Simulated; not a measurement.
Problem. Ca₂ZnN₂ in space group I4/mmm (No. 139; Zn on 2a, Ca on 4e, N on 4e) is relaxed with PBE in a plane-wave PAW code. What lattice parameters of the conventional cell result?

Solution. a = 3.595 Å, c = 12.585 Å.

Problem. Give the free coordinates with the occupied sites.

Solution. In one choice of origin and axes:

| atom | site | symmetry | x | y | z |
|---|---|---|---|---|---|
| Zn | 2a | 4/mmm | 0.0000 | 0.0000 | 0.0000 |
| Ca | 4e | 4mm | 0.0000 | 0.0000 | 0.3366 |
| N | 4e | 4mm | 0.0000 | 0.0000 | 0.1461 |

Problem. Is it a metal or does it have a gap at this level?

Solution. A gap of 0.77 eV, indirect.

Measured, for comparison: gap (eV) 1.60 [temperature not stated; as given in Jayant Kumar, Gopalakrishnan Sai Gautam, Physical Chemistry Chemical Physics (2023), arXiv:2209.12458] against 0.77. The calculation is for a static lattice.

The workflow started from an entry of the Crystallography Open Database (COD). Its standing as an ambient phase is unchecked. The cell was relaxed with PBE under the symmetry of its start; whether a distortion lowers the energy is not shown.

Potentials: the later of the program's two PAW sets.
